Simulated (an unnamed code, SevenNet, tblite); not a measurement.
## Volume per atom of naphthalene C10H8: levels of theory against measurement

Reference value: 9.47 Å³/atom (measured, 10 K, no zero-point or thermal correction, unit-cell volume / atoms in the cell; as tabulated in Loboda et al. (2018), arXiv:1809.09959).

### Question
Which of these levels comes closest to the reference?
(A) LDA (unnamed code)
(B) GFN1-xTB (tblite)
(C) PBE (unnamed code)
(D) SevenNet-l3i5 (SevenNet)

### Answer
B, GFN1-xTB (tblite)

| level (code) | value (Å³/atom) | difference (%) |
|---|---|---|
| GFN1-xTB (tblite) | 9.00 | -5.0 |
| SevenNet-l3i5 (SevenNet) | 20.98 | +122 |
| LDA (unnamed code) | 8.56 | -9.6 |
| PBE (unnamed code) | 13.03 | +38 |

Of these levels GFN1-xTB (-5.0 %) comes nearest. Farthest off: SevenNet-l3i5 (+122 %). No level tried lands within 4 %. PBE lacks the dispersion attraction that holds the molecules together, so its cell swells.

The reference has no zero-point or thermal correction, while the calculations are for a static lattice, so the differences are not the levels' errors alone. A static lattice is as a rule a little smaller than the measured one.  GFN1-xTB: the method was fitted mainly to molecules. GFN1-xTB: the run uses a supercell at the zone centre in place of a k mesh. SevenNet-l3i5: the cell moved over 20 % in volume from its start. LDA, PBE: the cell comes from a level without a dispersion term, which matters for the spacing of layers, chains or molecules. The unnamed code's density-functional and Hartree–Fock values are scalar-relativistic unless marked +SOC, with PAW data made under PBE.

SevenNet-l3i5 is trained on PBE and PBE+U data (MPtrj), mostly of inorganic crystals and without a dispersion term, so a molecular crystal lies far outside its domain.

Differences are worked out from the printed values.
